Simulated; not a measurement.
# AlNH (doublet): wB97M-V, B2PLYP over a scan of the distance Al1–N2, 6-31G

Aim: run AlNH (doublet) with these functionals over a scan of the distance Al1–N2, and hold them against the top wave-function level at the same points.

Computed with an electronic-structure code, Gaussian basis. Level: 6-31G, all electrons in the functionals, frozen cores in the correlation of double hybrids and RPA.

To be run: wB97M-V, B2PLYP, at 1.420 Å; 1.568 Å; 1.737 Å; 1.930 Å; 2.103 Å; 2.351 Å; 2.745 Å; 3.173 Å; 3.874 Å; 4.656 Å; 6.012 Å.

10 further runs of the same task are left out: 7 for a known fault of the program, 3 that didn't finish.

### Step 1. What is computed

The geometry derives from a PBE0/def2-TZVP stationary point (not a proven minimum). One bond is set to the value named and the two fragments are kept rigid.

3 atoms, charge 0, spin multiplicity 2.

Atoms are counted from 1 here; the program's logs count them from 0.

Bond lengths: Al1–N2 1.737 Å, N2–H3 1.016 Å. Angles: Al1–N2–H3 130.8°.

No dispersion term is added; wB97M-V holds VV10 nonlocal correlation.

The geometry shown and the zero of energy belong to the point 1.737 Å. The yardstick, FCI, and other wave-function levels (R restricted, U unrestricted, valence and pair active spaces) come from earlier runs.

### Step 2. wB97M-V, 1.420 Å

File in.yaml:

```yaml
crystal:
  periodic: [false, false, false]
  atoms:
    - {symbol: Al, position_ang: [0.000000, 0.023575, 0.523403]}
    - {symbol: N, position_ang: [0.000000, -0.090305, -0.892023]}
    - {symbol: H, position_ang: [0.000000, 0.623842, -1.615108]}
basis:
  gaussian: {orbitals: 6-31G}
magnetization: {spin_polarized: true, initial_magnetization: 1}
hamiltonian: {xc: {name: wB97M-V}}
output: {forces: true, orbitals: {seedname: orbitals}}
```

Run with:

```sh
dft run in.yaml --threads 1 --pin off --events-out ev --progress --plain --max-ram 4096MiB --backend cpu
```

Standard output (excerpt; [...] marks lines left out):

```text
Functional definition: wB97M-V
  name "wB97M-V"
  cite "Mardirossian & Head-Gordon, J. Chem. Phys. 144, 214110 (2016) doi:10.1063/1.4952647"
  cite "Becke, J. Chem. Phys. 107, 8554 (1997) doi:10.1063/1.475007"
  cite "Vydrov & Van Voorhis, J. Chem. Phys. 133, 244103 (2010) doi:10.1063/1.3521275"
  # Of w^i u^j: cxij and so on, Table III.
[...]
  gx(w, u) = 1 - cx + cx01*u + cx10*w
  gss(w, u) = css00 + css04*u^4 + css10*w + css20*w^2 + css43*w^4*u^3
  gos(w, u) = cos00 + cos10*w + (cos20 + cos21*u)*w^2 + (cos60 + cos61*u)*w^6
[...]
      + integral(e_c_pw_mod_opposite_spin*gos(b97_w_opposite, b97_u_opposite)) + vv10(b, c)
307 factors; integrals over basis functions are off by at most 2.4e-4 eV
121 factors; integrals over basis functions are off by at most 4.0e-6 eV
[...]
mean field -8096.33865310 eV, -297.5349576059 hartree, gradient 3.8e-5 eV, S^2 0.754444; 3 other end points of the search recorded, 0 dependent functions left out
[...]
reference -8096.33868820 eV, -297.5349588960 hartree; 11, 10 occupied and 13, 14 virtual orbitals, 307 factors
Total energy: -8096.33868820 eV, -297.5349588960 hartree
Atom 0 at     0.000000     0.023575     0.523403 Å, force    -0.000000     0.655059    19.341899 eV/Å
Atom 1 at     0.000000    -0.090305    -0.892023 Å, force     0.000000     0.316139   -18.539250 eV/Å
Atom 2 at     0.000000     0.623842    -1.615108 Å, force    -0.000000    -0.971198    -0.802649 eV/Å
Dipole moment:    -0.000000     0.236857     0.395861 e Å
```

Wall time 2.9 s (1 thread of AMD EPYC 7R13, shared host).

From the report: ⟨S²⟩ of the determinant 0.754 (pure doublet: 0.75).

### Step 3. wB97M-V, 1.568 Å

File in.yaml:

```yaml
crystal:
  periodic: [false, false, false]
  atoms:
    - {symbol: Al, position_ang: [0.000000, 0.027818, 0.576146]}
    - {symbol: N, position_ang: [0.000000, -0.097931, -0.986803]}
    - {symbol: H, position_ang: [0.000000, 0.616216, -1.709888]}
basis:
  gaussian: {orbitals: 6-31G}
magnetization: {spin_polarized: true, initial_magnetization: 1}
hamiltonian: {xc: {name: wB97M-V}}
output: {orbitals: {seedname: orbitals}}
```

Same command.

Standard output (excerpt; [...] marks lines left out):

```text
Functional definition: wB97M-V
  name "wB97M-V"
  cite "Mardirossian & Head-Gordon, J. Chem. Phys. 144, 214110 (2016) doi:10.1063/1.4952647"
  cite "Becke, J. Chem. Phys. 107, 8554 (1997) doi:10.1063/1.475007"
  cite "Vydrov & Van Voorhis, J. Chem. Phys. 133, 244103 (2010) doi:10.1063/1.3521275"
  # Of w^i u^j: cxij and so on, Table III.
[...]
  gx(w, u) = 1 - cx + cx01*u + cx10*w
  gss(w, u) = css00 + css04*u^4 + css10*w + css20*w^2 + css43*w^4*u^3
  gos(w, u) = cos00 + cos10*w + (cos20 + cos21*u)*w^2 + (cos60 + cos61*u)*w^6
[...]
      + integral(e_c_pw_mod_opposite_spin*gos(b97_w_opposite, b97_u_opposite)) + vv10(b, c)
305 factors; integrals over basis functions are off by at most 2.5e-4 eV
121 factors; integrals over basis functions are off by at most 4.5e-6 eV
[...]
mean field -8098.20696822 eV, -297.6036169202 hartree, gradient 2.8e-5 eV, S^2 0.767502; 3 other end points of the search recorded, 0 dependent functions left out
reference -8098.20700285 eV, -297.6036181930 hartree; 11, 10 occupied and 13, 14 virtual orbitals, 305 factors
Total energy: -8098.20700285 eV, -297.6036181930 hartree
```

Wall time 3.3 s (1 thread of AMD EPYC 7R13, shared host).

From the report: ⟨S²⟩ of the determinant 0.768 (pure doublet: 0.75).

### Step 4. wB97M-V, 1.737 Å

File in.yaml:

```yaml
crystal:
  periodic: [false, false, false]
  atoms:
    - {symbol: Al, position_ang: [0.000000, 0.032676, 0.636525]}
    - {symbol: N, position_ang: [0.000000, -0.106661, -1.095305]}
    - {symbol: H, position_ang: [0.000000, 0.607486, -1.818390]}
basis:
  gaussian: {orbitals: 6-31G}
magnetization: {spin_polarized: true, initial_magnetization: 1}
hamiltonian: {xc: {name: wB97M-V}}
output: {forces: true, orbitals: {seedname: orbitals}}
```

The command is unchanged.

Standard output (excerpt; [...] marks lines left out):

```text
Functional definition: wB97M-V
  name "wB97M-V"
  cite "Mardirossian & Head-Gordon, J. Chem. Phys. 144, 214110 (2016) doi:10.1063/1.4952647"
  cite "Becke, J. Chem. Phys. 107, 8554 (1997) doi:10.1063/1.475007"
  cite "Vydrov & Van Voorhis, J. Chem. Phys. 133, 244103 (2010) doi:10.1063/1.3521275"
  # Of w^i u^j: cxij and so on, Table III.
[...]
  gx(w, u) = 1 - cx + cx01*u + cx10*w
  gss(w, u) = css00 + css04*u^4 + css10*w + css20*w^2 + css43*w^4*u^3
  gos(w, u) = cos00 + cos10*w + (cos20 + cos21*u)*w^2 + (cos60 + cos61*u)*w^6
[...]
      + integral(e_c_pw_mod_opposite_spin*gos(b97_w_opposite, b97_u_opposite)) + vv10(b, c)
302 factors; integrals over basis functions are off by at most 2.7e-4 eV
121 factors; integrals over basis functions are off by at most 5.1e-6 eV
[...]
mean field -8098.91855678 eV, -297.6297673177 hartree, gradient 5.1e-6 eV, S^2 0.775269; 3 other end points of the search recorded, 0 dependent functions left out
[...]
reference -8098.91859077 eV, -297.6297685665 hartree; 11, 10 occupied and 13, 14 virtual orbitals, 302 factors
Total energy: -8098.91859077 eV, -297.6297685665 hartree
Atom 0 at     0.000000     0.032676     0.636525 Å, force    -0.000000    -0.089370     1.671283 eV/Å
Atom 1 at     0.000000    -0.106661    -1.095305 Å, force    -0.000000     0.092984    -1.132133 eV/Å
Atom 2 at     0.000000     0.607486    -1.818390 Å, force     0.000000    -0.003614    -0.539150 eV/Å
Dipole moment:    -0.000000     0.130934     0.076581 e Å
```

Run time: 4.3 s. Hardware: 1 thread of AMD EPYC 7R13, shared host.

From the report: ⟨S²⟩ of the determinant 0.775 (pure doublet: 0.75).

### Step 5. wB97M-V, 1.930 Å

File in.yaml:

```yaml
crystal:
  periodic: [false, false, false]
  atoms:
    - {symbol: Al, position_ang: [0.000000, 0.038198, 0.705153]}
    - {symbol: N, position_ang: [0.000000, -0.116583, -1.218630]}
    - {symbol: H, position_ang: [0.000000, 0.597564, -1.941715]}
basis:
  gaussian: {orbitals: 6-31G}
magnetization: {spin_polarized: true, initial_magnetization: 1}
hamiltonian: {xc: {name: wB97M-V}}
output: {orbitals: {seedname: orbitals}}
```

Launched as before.

Standard output (excerpt; [...] marks lines left out):

```text
Functional definition: wB97M-V
  name "wB97M-V"
  cite "Mardirossian & Head-Gordon, J. Chem. Phys. 144, 214110 (2016) doi:10.1063/1.4952647"
  cite "Becke, J. Chem. Phys. 107, 8554 (1997) doi:10.1063/1.475007"
  cite "Vydrov & Van Voorhis, J. Chem. Phys. 133, 244103 (2010) doi:10.1063/1.3521275"
  # Of w^i u^j: cxij and so on, Table III.
[...]
  gx(w, u) = 1 - cx + cx01*u + cx10*w
  gss(w, u) = css00 + css04*u^4 + css10*w + css20*w^2 + css43*w^4*u^3
  gos(w, u) = cos00 + cos10*w + (cos20 + cos21*u)*w^2 + (cos60 + cos61*u)*w^6
[...]
      + integral(e_c_pw_mod_opposite_spin*gos(b97_w_opposite, b97_u_opposite)) + vv10(b, c)
302 factors; integrals over basis functions are off by at most 2.7e-4 eV
121 factors; integrals over basis functions are off by at most 2.5e-6 eV
[...]
mean field -8098.93963848 eV, -297.6305420557 hartree, gradient 1.8e-6 eV, S^2 0.755150; 2 other end points of the search recorded, 0 dependent functions left out
reference -8098.93967112 eV, -297.6305432551 hartree; 11, 10 occupied and 13, 14 virtual orbitals, 302 factors
Total energy: -8098.93967112 eV, -297.6305432551 hartree
```

It took 7 s on 1 thread of AMD EPYC 7R13, shared host.

From the report: ⟨S²⟩ of the determinant 0.755 (pure doublet: 0.75).

From 1.737 Å: -0.021 eV.

### Step 6. wB97M-V, 2.103 Å

File in.yaml:

```yaml
crystal:
  periodic: [false, false, false]
  atoms:
    - {symbol: Al, position_ang: [0.000000, 0.043158, 0.766806]}
    - {symbol: N, position_ang: [0.000000, -0.125497, -1.329421]}
    - {symbol: H, position_ang: [0.000000, 0.588650, -2.052506]}
basis:
  gaussian: {orbitals: 6-31G}
magnetization: {spin_polarized: true, initial_magnetization: 1}
hamiltonian: {xc: {name: wB97M-V}}
output: {orbitals: {seedname: orbitals}}
```

The command is unchanged.

Standard output (excerpt; [...] marks lines left out):

```text
Functional definition: wB97M-V
  name "wB97M-V"
  cite "Mardirossian & Head-Gordon, J. Chem. Phys. 144, 214110 (2016) doi:10.1063/1.4952647"
  cite "Becke, J. Chem. Phys. 107, 8554 (1997) doi:10.1063/1.475007"
  cite "Vydrov & Van Voorhis, J. Chem. Phys. 133, 244103 (2010) doi:10.1063/1.3521275"
  # Of w^i u^j: cxij and so on, Table III.
[...]
  gx(w, u) = 1 - cx + cx01*u + cx10*w
  gss(w, u) = css00 + css04*u^4 + css10*w + css20*w^2 + css43*w^4*u^3
  gos(w, u) = cos00 + cos10*w + (cos20 + cos21*u)*w^2 + (cos60 + cos61*u)*w^6
[...]
      + integral(e_c_pw_mod_opposite_spin*gos(b97_w_opposite, b97_u_opposite)) + vv10(b, c)
302 factors; integrals over basis functions are off by at most 2.8e-4 eV
121 factors; integrals over basis functions are off by at most 4.8e-6 eV
[...]
mean field -8098.67363246 eV, -297.6207665146 hartree, gradient 2.2e-6 eV, S^2 0.757687; 2 other end points of the search recorded, 0 dependent functions left out
reference -8098.67366530 eV, -297.6207677215 hartree; 11, 10 occupied and 13, 14 virtual orbitals, 302 factors
Total energy: -8098.67366530 eV, -297.6207677215 hartree
```

Run time: 5.5 s. Hardware: 1 thread of AMD EPYC 7R13, shared host.

From the report: ⟨S²⟩ of the determinant 0.758 (pure doublet: 0.75).

From 1.737 Å: +0.245 eV.

### Step 7. wB97M-V, 2.351 Å

File in.yaml:

```yaml
crystal:
  periodic: [false, false, false]
  atoms:
    - {symbol: Al, position_ang: [0.000000, -0.112353, 1.803313]}
    - {symbol: N, position_ang: [0.000000, -0.300897, -0.540114]}
    - {symbol: H, position_ang: [0.000000, 0.413250, -1.263199]}
basis:
  gaussian: {orbitals: 6-31G}
magnetization: {spin_polarized: true, initial_magnetization: 1}
hamiltonian: {xc: {name: wB97M-V}}
output: {orbitals: {seedname: orbitals}}
```

Same command.

Standard output (excerpt; [...] marks lines left out):

```text
Functional definition: wB97M-V
  name "wB97M-V"
  cite "Mardirossian & Head-Gordon, J. Chem. Phys. 144, 214110 (2016) doi:10.1063/1.4952647"
  cite "Becke, J. Chem. Phys. 107, 8554 (1997) doi:10.1063/1.475007"
  cite "Vydrov & Van Voorhis, J. Chem. Phys. 133, 244103 (2010) doi:10.1063/1.3521275"
  # Of w^i u^j: cxij and so on, Table III.
[...]
  gx(w, u) = 1 - cx + cx01*u + cx10*w
  gss(w, u) = css00 + css04*u^4 + css10*w + css20*w^2 + css43*w^4*u^3
  gos(w, u) = cos00 + cos10*w + (cos20 + cos21*u)*w^2 + (cos60 + cos61*u)*w^6
[...]
      + integral(e_c_pw_mod_opposite_spin*gos(b97_w_opposite, b97_u_opposite)) + vv10(b, c)
302 factors; integrals over basis functions are off by at most 2.9e-4 eV
121 factors; integrals over basis functions are off by at most 3.0e-6 eV
[...]
mean field -8098.01419331 eV, -297.5965325728 hartree, gradient 5.2e-6 eV, S^2 0.767047; 2 other end points of the search recorded, 0 dependent functions left out
reference -8098.01422716 eV, -297.5965338169 hartree; 11, 10 occupied and 13, 14 virtual orbitals, 302 factors
Total energy: -8098.01422716 eV, -297.5965338169 hartree
```

It took 5.5 s on 1 thread of AMD EPYC 7R13, shared host.

From the report: ⟨S²⟩ of the determinant 0.767 (pure doublet: 0.75).

From 1.737 Å: +0.904 eV.

### Step 8. wB97M-V, 2.745 Å

File in.yaml:

```yaml
crystal:
  periodic: [false, false, false]
  atoms:
    - {symbol: Al, position_ang: [0.000000, -0.091288, 2.065134]}
    - {symbol: N, position_ang: [0.000000, -0.311430, -0.671024]}
    - {symbol: H, position_ang: [0.000000, 0.402717, -1.394109]}
basis:
  gaussian: {orbitals: 6-31G}
magnetization: {spin_polarized: true, initial_magnetization: 1}
hamiltonian: {xc: {name: wB97M-V}}
output: {forces: true, orbitals: {seedname: orbitals}}
```

Launched as before.

Standard output (excerpt; [...] marks lines left out):

```text
Functional definition: wB97M-V
  name "wB97M-V"
  cite "Mardirossian & Head-Gordon, J. Chem. Phys. 144, 214110 (2016) doi:10.1063/1.4952647"
  cite "Becke, J. Chem. Phys. 107, 8554 (1997) doi:10.1063/1.475007"
  cite "Vydrov & Van Voorhis, J. Chem. Phys. 133, 244103 (2010) doi:10.1063/1.3521275"
  # Of w^i u^j: cxij and so on, Table III.
[...]
  gx(w, u) = 1 - cx + cx01*u + cx10*w
  gss(w, u) = css00 + css04*u^4 + css10*w + css20*w^2 + css43*w^4*u^3
  gos(w, u) = cos00 + cos10*w + (cos20 + cos21*u)*w^2 + (cos60 + cos61*u)*w^6
[...]
      + integral(e_c_pw_mod_opposite_spin*gos(b97_w_opposite, b97_u_opposite)) + vv10(b, c)
302 factors; integrals over basis functions are off by at most 2.9e-4 eV
121 factors; integrals over basis functions are off by at most 4.1e-6 eV
[...]
mean field -8096.93517170 eV, -297.5568792602 hartree, gradient 9.9e-6 eV, S^2 0.899591; 5 other end points of the search recorded, 0 dependent functions left out
[...]
reference -8096.93520644 eV, -297.5568805367 hartree; 11, 10 occupied and 13, 14 virtual orbitals, 302 factors
Total energy: -8096.93520644 eV, -297.5568805367 hartree
Atom 0 at     0.000000    -0.091288     2.065134 Å, force     0.000000    -0.032679    -2.359800 eV/Å
Atom 1 at     0.000000    -0.311430    -0.671024 Å, force    -0.000000    -1.087622     2.891898 eV/Å
Atom 2 at     0.000000     0.402717    -1.394109 Å, force    -0.000000     1.120301    -0.532098 eV/Å
Dipole moment:    -0.000000     0.335721     0.614151 e Å
```

Wall time 7 s (1 thread of AMD EPYC 7R13, shared host).

From the report: ⟨S²⟩ of the determinant 0.900 (pure doublet: 0.75).

From 1.737 Å: +1.983 eV.

### Step 9. wB97M-V, 3.173 Å

File in.yaml:

```yaml
crystal:
  periodic: [false, false, false]
  atoms:
    - {symbol: Al, position_ang: [0.000000, -0.068405, 2.349548]}
    - {symbol: N, position_ang: [0.000000, -0.322871, -0.813232]}
    - {symbol: H, position_ang: [0.000000, 0.391276, -1.536317]}
basis:
  gaussian: {orbitals: 6-31G}
magnetization: {spin_polarized: true, initial_magnetization: 1}
hamiltonian: {xc: {name: wB97M-V}}
output: {forces: true, orbitals: {seedname: orbitals}}
```

The command is unchanged.

Standard output (excerpt; [...] marks lines left out):

```text
Functional definition: wB97M-V
  name "wB97M-V"
  cite "Mardirossian & Head-Gordon, J. Chem. Phys. 144, 214110 (2016) doi:10.1063/1.4952647"
  cite "Becke, J. Chem. Phys. 107, 8554 (1997) doi:10.1063/1.475007"
  cite "Vydrov & Van Voorhis, J. Chem. Phys. 133, 244103 (2010) doi:10.1063/1.3521275"
  # Of w^i u^j: cxij and so on, Table III.
[...]
  gx(w, u) = 1 - cx + cx01*u + cx10*w
  gss(w, u) = css00 + css04*u^4 + css10*w + css20*w^2 + css43*w^4*u^3
  gos(w, u) = cos00 + cos10*w + (cos20 + cos21*u)*w^2 + (cos60 + cos61*u)*w^6
[...]
      + integral(e_c_pw_mod_opposite_spin*gos(b97_w_opposite, b97_u_opposite)) + vv10(b, c)
302 factors; integrals over basis functions are off by at most 3.0e-4 eV
121 factors; integrals over basis functions are off by at most 3.4e-6 eV
[...]
mean field -8096.23199652 eV, -297.5310380491 hartree, gradient 2.6e-7 eV, S^2 1.372859; 8 other end points of the search recorded, 0 dependent functions left out
[...]
reference -8096.23203055 eV, -297.5310392994 hartree; 11, 10 occupied and 13, 14 virtual orbitals, 302 factors
Total energy: -8096.23203055 eV, -297.5310392994 hartree
Atom 0 at     0.000000    -0.068405     2.349548 Å, force    -0.000000     0.013602    -1.042141 eV/Å
Atom 1 at     0.000000    -0.322871    -0.813232 Å, force     0.000000    -1.207366     1.819271 eV/Å
Atom 2 at     0.000000     0.391276    -1.536317 Å, force     0.000000     1.193764    -0.777129 eV/Å
Dipole moment:     0.000000     0.285349     0.304269 e Å
```

Run time: 12 s. Hardware: 1 thread of AMD EPYC 7R13, shared host.

From the report: ⟨S²⟩ of the determinant 1.373 (pure doublet: 0.75). The determinant is far from a pure spin state, so its energy mixes those of several spin states (harmless only where they are near-degenerate, as at dissociation).

From 1.737 Å: +2.687 eV.

### Step 10. wB97M-V, 3.874 Å

File in.yaml:

```yaml
crystal:
  periodic: [false, false, false]
  atoms:
    - {symbol: Al, position_ang: [0.000000, -0.030926, 2.815376]}
    - {symbol: N, position_ang: [0.000000, -0.341611, -1.046146]}
    - {symbol: H, position_ang: [0.000000, 0.372536, -1.769231]}
basis:
  gaussian: {orbitals: 6-31G}
magnetization: {spin_polarized: true, initial_magnetization: 1}
hamiltonian: {xc: {name: wB97M-V}}
output: {orbitals: {seedname: orbitals}}
```

Same command.

Standard output (excerpt; [...] marks lines left out):

```text
Functional definition: wB97M-V
  name "wB97M-V"
  cite "Mardirossian & Head-Gordon, J. Chem. Phys. 144, 214110 (2016) doi:10.1063/1.4952647"
  cite "Becke, J. Chem. Phys. 107, 8554 (1997) doi:10.1063/1.475007"
  cite "Vydrov & Van Voorhis, J. Chem. Phys. 133, 244103 (2010) doi:10.1063/1.3521275"
  # Of w^i u^j: cxij and so on, Table III.
[...]
  gx(w, u) = 1 - cx + cx01*u + cx10*w
  gss(w, u) = css00 + css04*u^4 + css10*w + css20*w^2 + css43*w^4*u^3
  gos(w, u) = cos00 + cos10*w + (cos20 + cos21*u)*w^2 + (cos60 + cos61*u)*w^6
[...]
      + integral(e_c_pw_mod_opposite_spin*gos(b97_w_opposite, b97_u_opposite)) + vv10(b, c)
302 factors; integrals over basis functions are off by at most 3.0e-4 eV
121 factors; integrals over basis functions are off by at most 5.0e-6 eV
[...]
mean field -8095.84135417 eV, -297.5166822073 hartree, gradient 8.9e-6 eV, S^2 1.686876; 9 other end points of the search recorded, 0 dependent functions left out
reference -8095.84138796 eV, -297.5166834491 hartree; 11, 10 occupied and 13, 14 virtual orbitals, 302 factors
Total energy: -8095.84138796 eV, -297.5166834491 hartree
```

Wall time 15 s (1 thread of AMD EPYC 7R13, shared host).

From the report: ⟨S²⟩ of the determinant 1.687 (pure doublet: 0.75). The determinant is far from a pure spin state, so its energy mixes those of several spin states (harmless only where they are near-degenerate, as at dissociation).

From 1.737 Å: +3.077 eV.

### Step 11. wB97M-V, 4.656 Å

File in.yaml:

```yaml
crystal:
  periodic: [false, false, false]
  atoms:
    - {symbol: Al, position_ang: [0.000000, 0.010884, 3.335030]}
    - {symbol: N, position_ang: [0.000000, -0.362515, -1.305973]}
    - {symbol: H, position_ang: [0.000000, 0.351632, -2.029058]}
basis:
  gaussian: {orbitals: 6-31G}
magnetization: {spin_polarized: true, initial_magnetization: 1}
hamiltonian: {xc: {name: wB97M-V}}
output: {orbitals: {seedname: orbitals}}
```

Same command.

Standard output (excerpt; [...] marks lines left out):

```text
Functional definition: wB97M-V
  name "wB97M-V"
  cite "Mardirossian & Head-Gordon, J. Chem. Phys. 144, 214110 (2016) doi:10.1063/1.4952647"
  cite "Becke, J. Chem. Phys. 107, 8554 (1997) doi:10.1063/1.475007"
  cite "Vydrov & Van Voorhis, J. Chem. Phys. 133, 244103 (2010) doi:10.1063/1.3521275"
  # Of w^i u^j: cxij and so on, Table III.
[...]
  gx(w, u) = 1 - cx + cx01*u + cx10*w
  gss(w, u) = css00 + css04*u^4 + css10*w + css20*w^2 + css43*w^4*u^3
  gos(w, u) = cos00 + cos10*w + (cos20 + cos21*u)*w^2 + (cos60 + cos61*u)*w^6
[...]
      + integral(e_c_pw_mod_opposite_spin*gos(b97_w_opposite, b97_u_opposite)) + vv10(b, c)
302 factors; integrals over basis functions are off by at most 3.1e-4 eV
121 factors; integrals over basis functions are off by at most 5.4e-6 eV
[...]
mean field -8095.73781717 eV, -297.5128772927 hartree, gradient 9.6e-6 eV, S^2 1.749352; 8 other end points of the search recorded, 0 dependent functions left out
reference -8095.73785137 eV, -297.5128785496 hartree; 11, 10 occupied and 13, 14 virtual orbitals, 302 factors
Total energy: -8095.73785137 eV, -297.5128785496 hartree
```

It took 15 s on 1 thread of AMD EPYC 7R13, shared host.

From the report: ⟨S²⟩ of the determinant 1.749 (pure doublet: 0.75). The determinant is far from a pure spin state, so its energy mixes those of several spin states (harmless only where they are near-degenerate, as at dissociation).

From 1.737 Å: +3.181 eV.

[end of part 1 of 2]
